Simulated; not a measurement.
**C2H2OS: single points with varied inputs**

Aim: run C2H2OS under a spread of inputs, and see what each costs and gives.

Method: the settings change from run to run; program: unnamed code, Gaussian basis.

### 1 The geometry

The geometry comes from an earlier relaxation with PBE0-D4 in a triple-zeta def2 set; it is a stationary point.

SMILES `O=C=CS`, 6 atoms, charge 0, spin multiplicity 1.

Atoms are counted from 1 here; the program's logs count them from 0.

Bond lengths: O1–C2 1.153 Å, C2–C3 1.315 Å, C3–S4 1.754 Å, C3–H5 1.081 Å, S4–H6 1.348 Å. Angles: O1–C2–C3 178.9°, C2–C3–S4 116.6°, C2–C3–H5 120.0°, S4–C3–H5 123.3°, C3–S4–H6 99.1°.

Geometry (Å):

```xyz
6
charge 0, multiplicity 1
O    -0.4857   -2.2201   -0.1614
C    -0.0527   -1.1712    0.0440
C     0.4338    0.0320    0.2558
S     0.0593    1.2542   -0.9450
H     1.0859    0.2102    1.0999
H    -0.9986    1.8308   -0.3395
```

### 2 wB97M-V/cc-pVTZ

Options: multiplicity 3, a grid of angular degree 11, high accuracy.

Contents of in.yaml:

```yaml
crystal:
  periodic: [false, false, false]
  atoms:
    - {symbol: O, position_ang: [-0.485716, -2.220138, -0.161405]}
    - {symbol: C, position_ang: [-0.052681, -1.171165, 0.044030]}
    - {symbol: C, position_ang: [0.433829, 0.031998, 0.255810]}
    - {symbol: S, position_ang: [0.059283, 1.254246, -0.944985]}
    - {symbol: H, position_ang: [1.085940, 0.210238, 1.099898]}
    - {symbol: H, position_ang: [-0.998554, 1.830821, -0.339547]}
basis:
  gaussian: {orbitals: cc-pVTZ, final_grid: {core_spheres: 5, valence_spheres: 4, degree: 11}}
magnetization: {spin_polarized: true, initial_magnetization: 2}
hamiltonian: {xc: {name: wB97M-V}}
accuracy: high
output: {forces: true}
```

On the command line:

```
$ dft run in.yaml --threads 2 --pin off --events-out ev --progress --plain --max-ram 4352MiB
```

The log of the run (excerpt; [...] marks lines left out):

```text
Functional definition: wB97M-V
  name "wB97M-V"
  cite "Mardirossian & Head-Gordon, J. Chem. Phys. 144, 214110 (2016) doi:10.1063/1.4952647"
  cite "Becke, J. Chem. Phys. 107, 8554 (1997) doi:10.1063/1.475007"
  cite "Vydrov & Van Voorhis, J. Chem. Phys. 133, 244103 (2010) doi:10.1063/1.3521275"
  # Of w^i u^j: cxij and so on, Table III.
[...]
  gx(w, u) = 1 - cx + cx01*u + cx10*w
  gss(w, u) = css00 + css04*u^4 + css10*w + css20*w^2 + css43*w^4*u^3
  gos(w, u) = cos00 + cos10*w + (cos20 + cos21*u)*w^2 + (cos60 + cos61*u)*w^6
[...]
      + integral(e_c_pw_mod_opposite_spin*gos(b97_w_opposite, b97_u_opposite)) + vv10(b, c)
2563 factors; integrals over basis functions are off by at most 3.1e-9 eV
344 factors; integrals over basis functions are off by at most 2.2e-9 eV
[...]
mean field -14984.25174025 eV, -550.6610947636 hartree, gradient 3.7e-8 eV, S^2 2.009485; 2 other end points of the search recorded, 0 dependent functions left out
[...]
reference -14984.25174606 eV, -550.6610949771 hartree; 20, 18 occupied and 132, 134 virtual orbitals, 2563 factors
Total energy: -14984.25174606 eV, -550.6610949771 hartree
Atom 0 at    -0.485716    -2.220138    -0.161405 Å, force    -1.798819    -3.837997    -1.041173 eV/Å
Atom 1 at    -0.052681    -1.171165     0.044030 Å, force     0.997204     0.537535     1.055479 eV/Å
Atom 2 at     0.433829     0.031998     0.255810 Å, force     0.474026     0.763169     0.774776 eV/Å
Atom 3 at     0.059283     1.254246    -0.944985 Å, force    -0.085178     1.753153    -1.113737 eV/Å
Atom 4 at     1.085940     0.210238     1.099898 Å, force     0.211770     0.795737     0.146153 eV/Å
Atom 5 at    -0.998554     1.830821    -0.339547 Å, force     0.200996    -0.011597     0.178501 eV/Å
Dipole moment:     0.065308     0.347275     0.270055 e Å
```

Run time: 36 s. Hardware: 2 threads of Arm Neoverse V2, shared host; peak memory 0.77 GiB.

Largest force 4.365 eV/Å, dipole 2.14 D, ⟨S²⟩ 2.009.

### 3 wPBEh/def2-SVP

Set apart from the defaults: atoms shaken by 0.08 Å, a point charge of 1.00 e beside it, high accuracy.

Contents of in.yaml:

```yaml
crystal:
  periodic: [false, false, false]
  atoms:
    - {symbol: O, position_ang: [-0.448576, -2.190685, -0.319441]}
    - {symbol: C, position_ang: [-0.064960, -1.243766, 0.015476]}
    - {symbol: C, position_ang: [0.439590, -0.013236, 0.237955]}
    - {symbol: S, position_ang: [0.078297, 1.273392, -0.980385]}
    - {symbol: H, position_ang: [0.892768, 0.134084, 1.244170]}
    - {symbol: H, position_ang: [-1.025926, 1.663551, -0.296361]}
basis:
  gaussian: {orbitals: def2-SVP, point_charges: [{charge: 1.00, position_ang: [3.911, -0.781, 0.570]}]}
hamiltonian: {xc: {name: wPBEh}}
accuracy: high
output: {forces: true}
```

Same command.

The log of the run (excerpt; [...] marks lines left out):

```text
Functional definition: wPBEh
  name "wPBEh"
  cite "Heyd, Scuseria & Ernzerhof, J. Chem. Phys. 118, 8207 (2003) doi:10.1063/1.1564060"
  cite "Krukau, Vydrov, Izmaylov & Scuseria, J. Chem. Phys. 125, 224106 (2006) doi:10.1063/1.2404663"
  cite "Heyd & Scuseria, J. Chem. Phys. 120, 7274 (2004) doi:10.1063/1.1668634"
  cite "Ernzerhof & Perdew, J. Chem. Phys. 109, 3313 (1998) doi:10.1063/1.476928"
  cite "Perdew, Burke & Ernzerhof, Phys. Rev. Lett. 77, 3865 (1996) doi:10.1103/PhysRevLett.77.3865"
  parent pbe
[...]
1510 factors; integrals over basis functions are off by at most 3.7e-9 eV
82 factors; integrals over basis functions are off by at most 8.4e-10 eV
[...]
mean field -14973.22416034 eV, -550.2558386765 hartree, gradient 7.8e-8 eV, S^2 0.000000; 0 other end points of the search recorded, 0 dependent functions left out
[...]
reference -14973.22416263 eV, -550.2558387606 hartree; 19, 19 occupied and 51, 51 virtual orbitals, 1510 factors
Total energy: -14973.22416263 eV, -550.2558387606 hartree
Atom 0 at    -0.448576    -2.190685    -0.319441 Å, force    -4.103225   -10.322610    -3.088737 eV/Å
Atom 1 at    -0.064960    -1.243766     0.015476 Å, force     4.066845    10.907643     2.550077 eV/Å
Atom 2 at     0.439590    -0.013236     0.237955 Å, force     0.702492    -0.589133     0.349557 eV/Å
Atom 3 at     0.078297     1.273392    -0.980385 Å, force    -0.038161    -0.794482     1.191073 eV/Å
Atom 4 at     0.892768     0.134084     1.244170 Å, force    -0.401739     0.353220    -0.520263 eV/Å
Atom 5 at    -1.025926     1.663551    -0.296361 Å, force    -0.039810     0.356420    -0.377887 eV/Å
Dipole moment:    -0.362333     0.036860     0.185136 e Å
```

It took 2.6 s on 2 threads of Arm Neoverse V2, shared host.

Largest force 11.917 eV/Å, dipole 1.96 D.

### 4 SPW92/6-31++G**

Options: a grid of angular degree 47, a point charge of 1.00 e beside it.

Contents of in.yaml:

```yaml
crystal:
  periodic: [false, false, false]
  atoms:
    - {symbol: O, position_ang: [-0.485716, -2.220138, -0.161405]}
    - {symbol: C, position_ang: [-0.052681, -1.171165, 0.044030]}
    - {symbol: C, position_ang: [0.433829, 0.031998, 0.255810]}
    - {symbol: S, position_ang: [0.059283, 1.254246, -0.944985]}
    - {symbol: H, position_ang: [1.085940, 0.210238, 1.099898]}
    - {symbol: H, position_ang: [-0.998554, 1.830821, -0.339547]}
basis:
  gaussian: {orbitals: "6-31++G**", final_grid: {core_spheres: 20, valence_spheres: 16, degree: 47}, point_charges: [{charge: 1.00, position_ang: [4.670, -0.869, 0.903]}]}
hamiltonian: {xc: {name: SPW92}}
```

Same command.

The log of the run:

```text
Functional definition: SPW92
  name "SPW92"
  cite "Dirac, Proc. Camb. Phil. Soc. 26, 376 (1930) doi:10.1017/S0305004100016108"
  cite "Slater, Phys. Rev. 81, 385 (1951) doi:10.1103/PhysRev.81.385"
  cite "Perdew & Wang, Phys. Rev. B 45, 13244 (1992) doi:10.1103/PhysRevB.45.13244"
  exchange = slater_x
  correlation = pw_c
901 factors; their error is unknown
mean field evaluation 1: about -14907.5188 eV, gradient 6.0e1 eV
mean field evaluation 2: about -14882.6003 eV, gradient 1.0e2 eV
mean field evaluation 4: about -14915.7601 eV, gradient 1.3e1 eV
mean field evaluation 8: about -14916.2399 eV, gradient 1.1e-1 eV
mean field evaluation 16: about -14916.1878 eV, gradient 3.0e-4 eV
mean field -14916.18776940 eV, -548.1597899701 hartree, gradient 2.2e-5 eV, S^2 0.000000; 0 other end points of the search recorded, 0 dependent functions left out
reference -14916.18783446 eV, -548.1597923610 hartree; 19, 19 occupied and 73, 73 virtual orbitals, 901 factors
Total energy: -14916.18783446 eV, -548.1597923610 hartree
```

Run time: 0.8 s. Hardware: 2 threads of Arm Neoverse V2, shared host.

### 5 CCSD/STO-3G

Options: 4 DIIS vectors, the search for lower states set to full.

in.yaml: that of step 4 with these lines changed.

```diff
@@ -10,3 +10,5 @@
 basis:
-  gaussian: {orbitals: "6-31++G**", final_grid: {core_spheres: 20, valence_spheres: 16, degree: 47}, point_charges: [{charge: 1.00, position_ang: [4.670, -0.869, 0.903]}]}
-hamiltonian: {xc: {name: SPW92}}
+  gaussian: {orbitals: STO-3G}
+hamiltonian: {xc: {name: HF}}
+correlation: {method: ccsd, diis_vectors: 4}
+scf: {lower_state_search: full}
```

Launched as before.

The log of the run (excerpt; [...] marks lines left out):

```text
Functional definition: HF
  name "HF"
  cite "Fock, Z. Phys. 61, 126 (1930) doi:10.1007/BF01340294"
  parent pbe
[...]
336 factors; integrals over basis functions are off by at most 3.1e-5 eV
[...]
mean field -14773.08876819 eV, -542.9009986719 hartree, gradient 2.3e-6 eV, S^2 0.000000; 0 other end points of the search recorded, 0 dependent functions left out
8 core orbitals not correlated: weight in the atoms' cores, before any rotation towards them, 1.000 or more for the frozen orbitals, at most 0.000 for the correlated occupied ones
reference -14773.08876819 eV, -542.9009986719 hartree; 11, 11 occupied and 7, 7 virtual orbitals, 336 factors
second order -5.64776842 eV of doubles, -0.00000000 eV of singles
cycle   1  -5.92066044 eV  change   -2.7e-1 eV  update   1.1e-1
[...]
cycle  11  -6.40530819 eV  change   -2.6e-5 eV  update   1.5e-5
Total energy: -14779.49407639 eV, -543.1363894063 hartree
```

It took 0.15 s on 2 threads of Arm Neoverse V2, shared host.

T1 0.014.

### 6 B97/def2-SVPD

Set apart from the defaults: charge -1, multiplicity 2, restricted open-shell orbitals, atoms shaken by 0.15 Å, the search for lower states set to off.

Contents of in.yaml:

```yaml
crystal:
  periodic: [false, false, false]
  atoms:
    - {symbol: O, position_ang: [-0.321024, -2.270359, -0.200436]}
    - {symbol: C, position_ang: [0.220737, -1.220983, 0.148613]}
    - {symbol: C, position_ang: [0.628189, 0.082367, 0.145954]}
    - {symbol: S, position_ang: [0.253587, 1.160971, -0.764623]}
    - {symbol: H, position_ang: [1.162009, 0.297331, 1.280319]}
    - {symbol: H, position_ang: [-0.784107, 1.650826, -0.422898]}
basis:
  gaussian: {orbitals: def2-SVPD}
total_charge: -1
magnetization: {spin_polarized: false, initial_magnetization: 1}
hamiltonian: {xc: {name: B97}}
scf: {lower_state_search: off}
```

Same command.

The log of the run (excerpt; [...] marks lines left out):

```text
Functional definition: B97
  name "B97"
  cite "Becke, J. Chem. Phys. 107, 8554 (1997) doi:10.1063/1.475007"
[...]
      + integral(e_c_pw_opposite_spin*poly(b97_u_opposite, cos0, cos1, cos2))
[...]
926 factors; their error is unknown
[...]
mean field -14975.90738967 eV, -550.3544455356 hartree, gradient 4.4e-6 eV, S^2 0.750000; 0 other end points of the search recorded, 0 dependent functions left out
reference -14975.90742379 eV, -550.3544467896 hartree; 20, 19 occupied and 86, 87 virtual orbitals, 926 factors
Total energy: -14975.90742379 eV, -550.3544467896 hartree
Checks for a lower state left out: stability, starts, cluster_reference, orbital_swaps, neighbouring_geometries, increment
```

Wall time 3.3 s (2 threads of Arm Neoverse V2, shared host).

### 7 r2SCAN0/def2-mTZVP

Options: atoms shaken by 0.15 Å, D3(BJ) with three-body dispersion.

Contents of in.yaml:

```yaml
crystal:
  periodic: [false, false, false]
  atoms:
    - {symbol: O, position_ang: [-0.725382, -2.048797, -0.143483]}
    - {symbol: C, position_ang: [-0.272218, -1.169265, 0.066646]}
    - {symbol: C, position_ang: [0.422478, -0.181810, -0.052409]}
    - {symbol: S, position_ang: [-0.065892, 1.297658, -1.011134]}
    - {symbol: H, position_ang: [0.857616, 0.448164, 1.317448]}
    - {symbol: H, position_ang: [-0.958302, 1.725651, -0.349180]}
basis:
  gaussian: {orbitals: def2-mTZVP}
hamiltonian: {xc: {name: r2SCAN0}, dispersion: d3bjatm}
output: {forces: true}
```

Launched as before.

The log of the run (excerpt; [...] marks lines left out):

```text
Functional definition: r2SCAN0
  name "r2SCAN0"
  cite "Bursch, Neugebauer, Ehlert & Grimme, J. Chem. Phys. 156, 134105 (2022) doi:10.1063/5.0086040"
  cite "Furness, Kaplan, Ning, Perdew & Sun, J. Phys. Chem. Lett. 11, 8208 (2020) doi:10.1021/acs.jpclett.0c02405"
  cite "Furness, Kaplan, Ning, Perdew & Sun, J. Phys. Chem. Lett. 11, 9248 (2020) doi:10.1021/acs.jpclett.0c03077"
  parent r2scan
[...]
824 factors; integrals over basis functions are off by at most 9.5e-4 eV
[...]
mean field -14980.45042315 eV, -550.5213989369 hartree, gradient 1.7e-5 eV, S^2 0.000000; 0 other end points of the search recorded, 0 dependent functions left out
[...]
reference -14980.45043020 eV, -550.5213991958 hartree; 19, 19 occupied and 71, 71 virtual orbitals, 824 factors
Total energy: -14980.49085881 eV, -550.5228849200 hartree
Atom 0 at    -0.725382    -2.048797    -0.143483 Å, force   -12.423374   -23.107770    -4.007067 eV/Å
Atom 1 at    -0.272218    -1.169265     0.066646 Å, force     7.246678    14.923628     3.610390 eV/Å
Atom 2 at     0.422478    -0.181810    -0.052409 Å, force     5.803320    12.219951     4.289497 eV/Å
Atom 3 at    -0.065892     1.297658    -1.011134 Å, force     5.152707    -3.462348    -3.737028 eV/Å
Atom 4 at     0.857616     0.448164     1.317448 Å, force    -1.016831    -2.589829    -3.886167 eV/Å
Atom 5 at    -0.958302     1.725651    -0.349180 Å, force    -4.762500     2.016368     3.730376 eV/Å
Dipole moment:    -0.271237     0.062086     0.362185 e Å
```

Wall time 2.2 s (2 threads of Arm Neoverse V2, shared host).

Largest force 26.540 eV/Å, dipole 2.19 D.

### 8 SPW92/def2-SVPD

Options: charge -1, multiplicity 2, density fitting with cc-pVTZ-jkfit, a point charge of 2.00 e beside it, high accuracy.

Contents of in.yaml:

```yaml
crystal:
  periodic: [false, false, false]
  atoms:
    - {symbol: O, position_ang: [-0.485716, -2.220138, -0.161405]}
    - {symbol: C, position_ang: [-0.052681, -1.171165, 0.044030]}
    - {symbol: C, position_ang: [0.433829, 0.031998, 0.255810]}
    - {symbol: S, position_ang: [0.059283, 1.254246, -0.944985]}
    - {symbol: H, position_ang: [1.085940, 0.210238, 1.099898]}
    - {symbol: H, position_ang: [-0.998554, 1.830821, -0.339547]}
basis:
  gaussian: {orbitals: def2-SVPD, fitting: {mean_field: cc-pVTZ-jkfit}, point_charges: [{charge: 2.00, position_ang: [4.847, -0.417, 0.356]}]}
total_charge: -1
magnetization: {spin_polarized: true, initial_magnetization: 1}
hamiltonian: {xc: {name: SPW92}}
accuracy: high
```

The command is unchanged.

The log of the run:

```text
Functional definition: SPW92
  name "SPW92"
  cite "Dirac, Proc. Camb. Phil. Soc. 26, 376 (1930) doi:10.1017/S0305004100016108"
  cite "Slater, Phys. Rev. 81, 385 (1951) doi:10.1103/PhysRev.81.385"
  cite "Perdew & Wang, Phys. Rev. B 45, 13244 (1992) doi:10.1103/PhysRevB.45.13244"
  exchange = slater_x
  correlation = pw_c
418 factors; integrals over basis functions are off by at most 2.6e-1 eV
mean field evaluation 1: about -14912.8618 eV, gradient 2.8e1 eV
mean field evaluation 2: about -14884.5455 eV, gradient 7.6e1 eV
mean field evaluation 4: about -14916.2427 eV, gradient 1.3e1 eV
mean field evaluation 8: about -14917.2922 eV, gradient 1.7e-1 eV
mean field evaluation 16: about -14917.2947 eV, gradient 3.2e-4 eV
mean field evaluation 32: about -14917.1935 eV, gradient 1.5e0 eV
mean field -14917.29465948 eV, -548.2004674305 hartree, gradient 6.6e-8 eV, S^2 0.750753; 3 other end points of the search recorded, 0 dependent functions left out
reference -14917.29466245 eV, -548.2004675395 hartree; 20, 19 occupied and 86, 87 virtual orbitals, 418 factors
Total energy: -14917.29466245 eV, -548.2004675395 hartree
```

Run time: 1.9 s. Hardware: 2 threads of Arm Neoverse V2, shared host.

⟨S²⟩ 0.751.

### 9 BHLYP/aug-pcseg-2

This run has multiplicity 3, the search for lower states set to full.

in.yaml: that of step 8 with these lines changed.

```diff
@@ -10,6 +10,6 @@
 basis:
-  gaussian: {orbitals: def2-SVPD, fitting: {mean_field: cc-pVTZ-jkfit}, point_charges: [{charge: 2.00, position_ang: [4.847, -0.417, 0.356]}]}
-total_charge: -1
-magnetization: {spin_polarized: true, initial_magnetization: 1}
-hamiltonian: {xc: {name: SPW92}}
-accuracy: high
+  gaussian: {orbitals: aug-pcseg-2}
+magnetization: {spin_polarized: true, initial_magnetization: 2}
+hamiltonian: {xc: {name: BHLYP}}
+scf: {lower_state_search: full}
+output: {forces: true}
```

Same command.

The log of the run (excerpt; [...] marks lines left out):

```text
Functional definition: BHLYP
  name "BHLYP"
  cite "Becke, J. Chem. Phys. 98, 1372 (1993) doi:10.1063/1.464304"
  cite "Becke, Phys. Rev. A 38, 3098 (1988) doi:10.1103/PhysRevA.38.3098"
  cite "Lee, Yang & Parr, Phys. Rev. B 37, 785 (1988) doi:10.1103/PhysRevB.37.785"
[...]
1164 factors; their error is unknown
[...]
mean field -14984.13817552 eV, -550.6569213366 hartree, gradient 4.9e-5 eV, S^2 2.020634; 6 other end points of the search recorded, 0 dependent functions left out
[...]
reference -14984.13837165 eV, -550.6569285443 hartree; 20, 18 occupied and 214, 216 virtual orbitals, 1164 factors
Total energy: -14984.13837165 eV, -550.6569285443 hartree
Atom 0 at    -0.485716    -2.220138    -0.161405 Å, force    -1.358739    -2.700741    -0.840190 eV/Å
Atom 1 at    -0.052681    -1.171165     0.044030 Å, force     0.699553    -0.355216     1.024872 eV/Å
Atom 2 at     0.433829     0.031998     0.255810 Å, force     0.451018     0.771474     0.635326 eV/Å
Atom 3 at     0.059283     1.254246    -0.944985 Å, force    -0.167941     1.727318    -0.752197 eV/Å
Atom 4 at     1.085940     0.210238     1.099898 Å, force     0.022586     0.691696    -0.107382 eV/Å
Atom 5 at    -0.998554     1.830821    -0.339547 Å, force     0.353523    -0.134531     0.039571 eV/Å
Dipole moment:     0.085733     0.379397     0.278737 e Å
```

It took 37 s on 2 threads of Arm Neoverse V2, shared host; peak memory 1 GiB.

Largest force 3.138 eV/Å, dipole 2.30 D, ⟨S²⟩ 2.021.

### 10 revPBE/def2-TZVP

Set apart from the defaults: D4 dispersion.

in.yaml: that of step 9 with these lines changed.

```diff
@@ -10,6 +10,4 @@
 basis:
-  gaussian: {orbitals: aug-pcseg-2}
-magnetization: {spin_polarized: true, initial_magnetization: 2}
-hamiltonian: {xc: {name: BHLYP}}
-scf: {lower_state_search: full}
+  gaussian: {orbitals: def2-TZVP}
+hamiltonian: {xc: {name: revPBE}, dispersion: d4}
 output: {forces: true}
```

Launched as before.

The log of the run (excerpt; [...] marks lines left out):

```text
Functional definition: revPBE
  name "revPBE"
  cite "Zhang & Yang, Phys. Rev. Lett. 80, 890 (1998) doi:10.1103/PhysRevLett.80.890"
  cite "Perdew, Burke & Ernzerhof, Phys. Rev. Lett. 77, 3865 (1996) doi:10.1103/PhysRevLett.77.3865"
[...]
860 factors; their error is unknown
[...]
mean field -14986.86029290 eV, -550.7569573052 hartree, gradient 6.5e-5 eV, S^2 0.000000; 0 other end points of the search recorded, 0 dependent functions left out
[...]
reference -14986.86033145 eV, -550.7569587221 hartree; 19, 19 occupied and 123, 123 virtual orbitals, 860 factors
Total energy: -14987.22808479 eV, -550.7704734081 hartree
Atom 0 at    -0.485716    -2.220138    -0.161405 Å, force    -0.700124    -1.671717    -0.348521 eV/Å
Atom 1 at    -0.052681    -1.171165     0.044030 Å, force     0.392126     0.958609     0.206981 eV/Å
Atom 2 at     0.433829     0.031998     0.255810 Å, force     0.227976     0.369672     0.187361 eV/Å
Atom 3 at     0.059283     1.254246    -0.944985 Å, force     0.170935     0.115560    -0.407187 eV/Å
Atom 4 at     1.085940     0.210238     1.099898 Å, force     0.182133     0.073904     0.223276 eV/Å
Atom 5 at    -0.998554     1.830821    -0.339547 Å, force    -0.273047     0.153973     0.138090 eV/Å
Dipole moment:     0.002773     0.133072     0.242393 e Å
```

Run time: 1.2 s. Hardware: 2 threads of Arm Neoverse V2, shared host.

Largest force 1.846 eV/Å, dipole 1.33 D.

### 11 All runs side by side

| level | charge | multiplicity | geometry | functions | energy (eV) | time |
| --- | --- | --- | --- | --- | --- | --- |
| wB97M-V/cc-pVTZ | 0 | 3 | relaxed | 152 | -14984.252 | 36 s |
| wPBEh/def2-SVP | 0 | 1 | shaken, point charge | 70 | -14973.224 | 2.6 s |
| SPW92/6-31++G** | 0 | 1 | relaxed, point charge | 92 | -14916.188 | 0.8 s |
| CCSD/STO-3G | 0 | 1 | relaxed | 26 | -14779.494 | 0.15 s |
| B97/def2-SVPD | -1 | 2 | shaken | 106 | -14975.907 | 3.3 s |
| r2SCAN0/def2-mTZVP | 0 | 1 | shaken | 90 | -14980.491 | 2.2 s |
| SPW92/def2-SVPD | -1 | 2 | relaxed, point charge | 106 | -14917.295 | 1.9 s |
| BHLYP/aug-pcseg-2 | 0 | 3 | relaxed | 234 | -14984.138 | 37 s |
| revPBE/def2-TZVP | 0 | 1 | relaxed | 142 | -14987.228 | 1.2 s |

### 12 Results

```
                                         quantity                    value
                                             runs                        9
                                         quickest      CCSD/STO-3G, 0.15 s
                                          slowest  BHLYP/aug-pcseg-2, 37 s
spread of total energies, same state and geometry                 207.7 eV
```

BHLYP/aug-pcseg-2 took 243 times as long as CCSD/STO-3G. The jobs differ in tasks and options as well as level. Total energies at one charge and spin differ by 208 eV between levels, so only differences within one level mean anything. At the PBE0-D4/def2-TZVP geometry and in the same state, runs without warnings or point charges leave forces up to 1.85 eV/Å (revPBE/def2-TZVP), against 26.5 eV/Å where the atoms were moved.
